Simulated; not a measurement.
**C₃H₆ClF: a spread of methods and bases**

How do the results and run time of C₃H₆ClF respond when the settings are drawn wide?

The runs use an electronic-structure code, Gaussian basis; the settings change from run to run.

## Step 1: The molecule

An earlier PBE0-D4 in a triple-zeta def2 set relaxation fixed the geometry.

11 atoms, charge 0, spin multiplicity 1.

Atoms are counted from 1 here; the program's logs count them from 0.

Bond lengths: C1–C2 1.506 Å, C1–H6 1.090 Å, C1–H7 1.092 Å, C1–H8 1.089 Å, C2–C3 1.506 Å, C2–F4 1.372 Å, C2–Cl5 1.802 Å, C3–H9 1.090 Å, C3–H10 1.089 Å, C3–H11 1.092 Å. Angles: C2–C1–H6 110.4°, C2–C1–H7 109.0°, C2–C1–H8 110.0°, H6–C1–H7 109.1°, H6–C1–H8 109.1°, H7–C1–H8 109.1°, C1–C2–C3 114.9°, C1–C2–F4 108.5°, C1–C2–Cl5 109.1°, C3–C2–F4 108.5°, C3–C2–Cl5 109.1°, F4–C2–Cl5 106.6°, C2–C3–H9 110.4°, C2–C3–H10 110.0°, C2–C3–H11 109.0°, H9–C3–H10 109.1°, H9–C3–H11 109.1°, H10–C3–H11 109.1°.

## Step 2: rPW86-PBE/aug-cc-pVDZ

Options: multiplicity 3, coordinates scaled by 1.05, density fitting with cc-pVTZ-jkfit, D3(BJ) dispersion, the search for lower states set to off.

Input file in.yaml:

```yaml
crystal:
  periodic: [false, false, false]
  atoms:
    - {symbol: C, position_ang: [-1.299076, -0.165747, 0.370535]}
    - {symbol: C, position_ang: [-0.037335, 0.249611, -0.487055]}
    - {symbol: C, position_ang: [1.353883, -0.193942, 0.119368]}
    - {symbol: F, position_ang: [-0.167748, -0.328393, -1.799683]}
    - {symbol: Cl, position_ang: [-0.039416, 2.126869, -0.719768]}
    - {symbol: H, position_ang: [-1.248726, 0.309158, 1.410214]}
    - {symbol: H, position_ang: [-1.317318, -1.307515, 0.479029]}
    - {symbol: H, position_ang: [-2.257686, 0.176926, -0.151209]}
    - {symbol: H, position_ang: [1.509511, 0.279804, 1.149098]}
    - {symbol: H, position_ang: [2.204571, 0.129540, -0.573645]}
    - {symbol: H, position_ang: [1.368114, -1.336058, 0.224745]}
basis:
  gaussian: {orbitals: aug-cc-pVDZ, fitting: {mean_field: cc-pVTZ-jkfit}}
magnetization: {spin_polarized: true, initial_magnetization: 2}
hamiltonian: {xc: {name: rPW86-PBE}, dispersion: d3bj}
scf: {lower_state_search: off}
```

Command:

```
$ dft run in.yaml --threads 4 --pin off --events-out ev --progress --plain --max-ram 10444MiB
```

Standard output:

```text
Functional definition: rPW86-PBE
  name "rPW86-PBE"
  cite "Murray, Lee & Langreth, J. Chem. Theory Comput. 5, 2754 (2009) doi:10.1021/ct900365q"
  cite "Perdew, Burke & Ernzerhof, Phys. Rev. Lett. 77, 3865 (1996) doi:10.1103/PhysRevLett.77.3865"
  parent pbe
  exchange = rpw86_x
  correlation = pbe_c
these checks for a lower state are left out or cut short: stability, starts, cluster_reference, orbital_swaps, neighbouring_geometries, increment
617 factors; integrals over basis functions are off by at most 2.7e-1 eV
mean field evaluation 1: about -18448.0216 eV, gradient 5.8e1 eV
mean field evaluation 2: about -18379.1401 eV, gradient 1.2e2 eV
mean field evaluation 4: about -18463.1710 eV, gradient 2.0e1 eV
mean field evaluation 8: about -18465.6177 eV, gradient 6.4e-1 eV
mean field evaluation 16: about -18465.6138 eV, gradient 5.1e-3 eV
mean field -18465.61378376 eV, -678.5987901108 hartree, gradient 7.1e-6 eV, S^2 2.002709; 0 other end points of the search recorded, 0 dependent functions left out
reference -18465.61396475 eV, -678.5987967619 hartree; 26, 24 occupied and 147, 149 virtual orbitals, 617 factors
Total energy: -18465.83559733 eV, -678.6069416090 hartree
Checks for a lower state left out: stability, starts, cluster_reference, orbital_swaps, neighbouring_geometries, increment
```

Run time: 4.1 s. Hardware: 4 threads of Arm Neoverse V1, shared host; peak memory 0.25 GiB.

⟨S²⟩ 2.003.

## Step 3: r2SCAN0/aug-pcseg-2

Set apart from the defaults: D3(BJ) dispersion, the search for lower states set to full.

Input file in.yaml:

```yaml
crystal:
  periodic: [false, false, false]
  atoms:
    - {symbol: C, position_ang: [-1.237215, -0.157855, 0.352891]}
    - {symbol: C, position_ang: [-0.035557, 0.237725, -0.463862]}
    - {symbol: C, position_ang: [1.289413, -0.184707, 0.113684]}
    - {symbol: F, position_ang: [-0.159760, -0.312755, -1.713984]}
    - {symbol: Cl, position_ang: [-0.037539, 2.025589, -0.685493]}
    - {symbol: H, position_ang: [-1.189263, 0.294436, 1.343061]}
    - {symbol: H, position_ang: [-1.254589, -1.245252, 0.456218]}
    - {symbol: H, position_ang: [-2.150177, 0.168501, -0.144008]}
    - {symbol: H, position_ang: [1.437630, 0.266480, 1.094379]}
    - {symbol: H, position_ang: [2.099592, 0.123371, -0.546328]}
    - {symbol: H, position_ang: [1.302966, -1.272437, 0.214043]}
basis:
  gaussian: {orbitals: aug-pcseg-2}
hamiltonian: {xc: {name: r2SCAN0}, dispersion: d3bj}
scf: {lower_state_search: full}
```

Launched as before.

Standard output (excerpt; [...] marks lines left out):

```text
Warning: the engine holds no damping parameters fitted to this dispersion correction and functional, so the run takes those fitted to r2scan0 beside the three-body term, which d3bj leaves out (hamiltonian.dispersion, under Limitations)
Functional definition: r2SCAN0
  name "r2SCAN0"
  cite "Bursch, Neugebauer, Ehlert & Grimme, J. Chem. Phys. 156, 134105 (2022) doi:10.1063/5.0086040"
  cite "Furness, Kaplan, Ning, Perdew & Sun, J. Phys. Chem. Lett. 11, 8208 (2020) doi:10.1021/acs.jpclett.0c02405"
  cite "Furness, Kaplan, Ning, Perdew & Sun, J. Phys. Chem. Lett. 11, 9248 (2020) doi:10.1021/acs.jpclett.0c03077"
  parent r2scan
[...]
1518 factors; their error is unknown
[...]
mean field -18447.16260535 eV, -677.9207218107 hartree, gradient 5.4e-5 eV, S^2 0.000000; 0 other end points of the search recorded, 0 dependent functions left out
reference -18447.16262347 eV, -677.9207224765 hartree; 25, 25 occupied and 347, 347 virtual orbitals, 1518 factors
Total energy: -18447.23322267 eV, -677.9233169494 hartree
```

Run time: 12 s. Hardware: 4 threads of Arm Neoverse V1, shared host; peak memory 1 GiB.

## Step 4: PBEsol/def2-mTZVP

in.yaml, as its differences from that of step 3:

```diff
@@ -15,4 +15,4 @@
 basis:
-  gaussian: {orbitals: aug-pcseg-2}
-hamiltonian: {xc: {name: r2SCAN0}, dispersion: d3bj}
-scf: {lower_state_search: full}
+  gaussian: {orbitals: def2-mTZVP}
+hamiltonian: {xc: {name: PBEsol}}
+output: {forces: true}
```

Same command.

Standard output (excerpt; [...] marks lines left out):

```text
Functional definition: PBEsol
  name "PBEsol"
  cite "Perdew et al., Phys. Rev. Lett. 100, 136406 (2008) doi:10.1103/PhysRevLett.100.136406"
  cite "Perdew, Burke & Ernzerhof, Phys. Rev. Lett. 77, 3865 (1996) doi:10.1103/PhysRevLett.77.3865"
  parent pbesol
[...]
1188 factors; their error is unknown
[...]
mean field -18398.34861927 eV, -676.1268409095 hartree, gradient 1.8e-5 eV, S^2 0.000000; 0 other end points of the search recorded, 0 dependent functions left out
[...]
reference -18398.34865771 eV, -676.1268423222 hartree; 25, 25 occupied and 91, 91 virtual orbitals, 1188 factors
Total energy: -18398.34865771 eV, -676.1268423222 hartree
Atom 0 at    -1.237215    -0.157855     0.352891 Å, force     0.245258     0.086881    -0.129826 eV/Å
Atom 1 at    -0.035557     0.237725    -0.463862 Å, force     0.034917    -0.304374     0.402507 eV/Å
Atom 2 at     1.289413    -0.184707     0.113684 Å, force    -0.263411     0.092243    -0.081701 eV/Å
Atom 3 at    -0.159760    -0.312755    -1.713984 Å, force    -0.051460    -0.256677    -0.514653 eV/Å
Atom 4 at    -0.037539     2.025589    -0.685493 Å, force     0.002740     0.599605    -0.038283 eV/Å
Atom 5 at    -1.189263     0.294436     1.343061 Å, force    -0.010376     0.133258     0.319269 eV/Å
Atom 6 at    -1.254589    -1.245252     0.456218 Å, force    -0.023080    -0.336288     0.040778 eV/Å
Atom 7 at    -2.150177     0.168501    -0.144008 Å, force    -0.298616     0.097873    -0.146139 eV/Å
Atom 8 at     1.437630     0.266480     1.094379 Å, force     0.072915     0.132392     0.311422 eV/Å
Atom 9 at     2.099592     0.123371    -0.546328 Å, force     0.267856     0.091846    -0.199756 eV/Å
Atom 10 at     1.302966    -1.272437     0.214043 Å, force     0.023257    -0.336759     0.036383 eV/Å
Dipole moment:     0.036132    -0.284568     0.413605 e Å
```

It took 1.2 s on 4 threads of Arm Neoverse V1, shared host.

Largest force 0.601 eV/Å, dipole 2.42 D.

## Step 5: r2SCAN/def2-TZVPD

Options: atoms shaken by 0.15 Å, high accuracy.

Input file in.yaml:

```yaml
crystal:
  periodic: [false, false, false]
  atoms:
    - {symbol: C, position_ang: [-1.418716, -0.183784, 0.537656]}
    - {symbol: C, position_ang: [-0.200377, 0.210561, -0.426050]}
    - {symbol: C, position_ang: [1.307781, 0.028820, 0.195231]}
    - {symbol: F, position_ang: [-0.020980, -0.231072, -1.661106]}
    - {symbol: Cl, position_ang: [-0.034654, 1.767447, -0.698060]}
    - {symbol: H, position_ang: [-1.286394, 0.207078, 1.386028]}
    - {symbol: H, position_ang: [-1.347422, -1.151835, 0.429099]}
    - {symbol: H, position_ang: [-2.492066, 0.291136, -0.164345]}
    - {symbol: H, position_ang: [1.470170, 0.327223, 1.130168]}
    - {symbol: H, position_ang: [1.988522, 0.025168, -0.461769]}
    - {symbol: H, position_ang: [1.153779, -1.368559, 0.271436]}
basis:
  gaussian: {orbitals: def2-TZVPD}
hamiltonian: {xc: {name: r2SCAN}}
accuracy: high
```

Same command.

Standard output:

```text
Functional definition: r2SCAN
  name "r2SCAN"
  cite "Furness, Kaplan, Ning, Perdew & Sun, J. Phys. Chem. Lett. 11, 8208 (2020) doi:10.1021/acs.jpclett.0c02405"
  cite "Furness, Kaplan, Ning, Perdew & Sun, J. Phys. Chem. Lett. 11, 9248 (2020) doi:10.1021/acs.jpclett.0c03077"
  parent r2scan
  parameter k0 = 0.174
  parameter k1 = 0.065
  parameter a1 = 4.9479
  exchange = r2scan_x(k0 = k0, k1 = k1, a1 = a1)
  correlation = r2scan_c
4150 factors; integrals over basis functions are off by at most 3.8e-9 eV
mean field evaluation 1: about -18429.9123 eV, gradient 7.4e1 eV
mean field evaluation 2: about -18417.6356 eV, gradient 9.3e1 eV
mean field evaluation 4: about -18442.1854 eV, gradient 7.1e0 eV
mean field evaluation 8: about -18442.2825 eV, gradient 5.0e-1 eV
mean field evaluation 16: about -18442.2829 eV, gradient 2.2e-4 eV
mean field -18442.28291294 eV, -677.7413964223 hartree, gradient 2.7e-8 eV, S^2 0.000000; 0 other end points of the search recorded, 0 dependent functions left out
reference -18442.28291448 eV, -677.7413964787 hartree; 25, 25 occupied and 226, 226 virtual orbitals, 4150 factors
Total energy: -18442.28291448 eV, -677.7413964787 hartree
```

Run time: 21 s. Hardware: 4 threads of Arm Neoverse V1, shared host; peak memory 1.8 GiB.

## Step 6: PBEsol/def2-TZVPP

This run has density fitting with def2-universal-jkfit, D4 dispersion.

Input file in.yaml:

```yaml
crystal:
  periodic: [false, false, false]
  atoms:
    - {symbol: C, position_ang: [-1.237215, -0.157855, 0.352891]}
    - {symbol: C, position_ang: [-0.035557, 0.237725, -0.463862]}
    - {symbol: C, position_ang: [1.289413, -0.184707, 0.113684]}
    - {symbol: F, position_ang: [-0.159760, -0.312755, -1.713984]}
    - {symbol: Cl, position_ang: [-0.037539, 2.025589, -0.685493]}
    - {symbol: H, position_ang: [-1.189263, 0.294436, 1.343061]}
    - {symbol: H, position_ang: [-1.254589, -1.245252, 0.456218]}
    - {symbol: H, position_ang: [-2.150177, 0.168501, -0.144008]}
    - {symbol: H, position_ang: [1.437630, 0.266480, 1.094379]}
    - {symbol: H, position_ang: [2.099592, 0.123371, -0.546328]}
    - {symbol: H, position_ang: [1.302966, -1.272437, 0.214043]}
basis:
  gaussian: {orbitals: def2-TZVPP, fitting: {mean_field: def2-universal-jkfit}}
hamiltonian: {xc: {name: PBEsol}, dispersion: d4}
```

The command is unchanged.

Standard output:

```text
Functional definition: PBEsol
  name "PBEsol"
  cite "Perdew et al., Phys. Rev. Lett. 100, 136406 (2008) doi:10.1103/PhysRevLett.100.136406"
  cite "Perdew, Burke & Ernzerhof, Phys. Rev. Lett. 77, 3865 (1996) doi:10.1103/PhysRevLett.77.3865"
  parent pbesol
  exchange = pbesol_x
  correlation = pbesol_c
538 factors; integrals over basis functions are off by at most 1.6e0 eV
mean field evaluation 1: about -18386.1199 eV, gradient 7.6e1 eV
mean field evaluation 2: about -18367.2260 eV, gradient 1.1e2 eV
mean field evaluation 4: about -18398.7647 eV, gradient 1.0e1 eV
mean field evaluation 8: about -18398.9605 eV, gradient 3.0e-1 eV
mean field evaluation 16: about -18398.9607 eV, gradient 5.3e-5 eV
mean field -18398.96069065 eV, -676.1493341181 hartree, gradient 5.3e-5 eV, S^2 0.000000; 0 other end points of the search recorded, 0 dependent functions left out
reference -18398.96072865 eV, -676.1493355145 hartree; 25, 25 occupied and 225, 225 virtual orbitals, 538 factors
Total energy: -18399.03024865 eV, -676.1518903274 hartree
```

Run time: 1.8 s. Hardware: 4 threads of Arm Neoverse V1, shared host; peak memory 0.31 GiB.

## Step 7: BLYP/ANO-RCC-VTZP

This run has unrestricted orbitals, a point charge of 1.00 e beside it, D3(BJ) dispersion.

in.yaml, as its differences from that of step 6:

```diff
@@ -15,3 +15,4 @@
 basis:
-  gaussian: {orbitals: def2-TZVPP, fitting: {mean_field: def2-universal-jkfit}}
-hamiltonian: {xc: {name: PBEsol}, dispersion: d4}
+  gaussian: {orbitals: ANO-RCC-VTZP, point_charges: [{charge: 1.00, position_ang: [6.551, 0.892, 0.078]}]}
+magnetization: {spin_polarized: true, initial_magnetization: 0}
+hamiltonian: {xc: {name: BLYP}, dispersion: d3bj}
```

The command is unchanged.

Standard output:

```text
Functional definition: BLYP
  name "BLYP"
  cite "Becke, Phys. Rev. A 38, 3098 (1988) doi:10.1103/PhysRevA.38.3098"
  cite "Lee, Yang & Parr, Phys. Rev. B 37, 785 (1988) doi:10.1103/PhysRevB.37.785"
  parameter beta = 0.0042
  parameter a = 0.04918
  parameter b = 0.132
  parameter c = 0.2533
  parameter d = 0.349
  exchange = b88_x(beta = beta)
  correlation = lyp_c(a = a, b = b, c = c, d = d)
1533 factors; their error is unknown
mean field evaluation 1: about -18478.6019 eV, gradient 5.6e1 eV
mean field evaluation 2: about -18454.0073 eV, gradient 8.4e1 eV
mean field evaluation 4: about -18492.1635 eV, gradient 8.8e0 eV
mean field evaluation 8: about -18492.4902 eV, gradient 2.4e-1 eV
mean field evaluation 16: about -18492.4520 eV, gradient 2.8e-4 eV
mean field -18492.45197604 eV, -679.5850754853 hartree, gradient 4.1e-5 eV, S^2 0.000000; 0 other end points of the search recorded, 0 dependent functions left out
reference -18492.45238789 eV, -679.5850906207 hartree; 25, 25 occupied and 213, 213 virtual orbitals, 1533 factors
Total energy: -18492.93562841 eV, -679.6028493822 hartree
Relativity: scalar
```

It took 8 s on 4 threads of Arm Neoverse V1, shared host; peak memory 0.49 GiB.

⟨S²⟩ 0.000.

(Continued in part 2 of 2.)
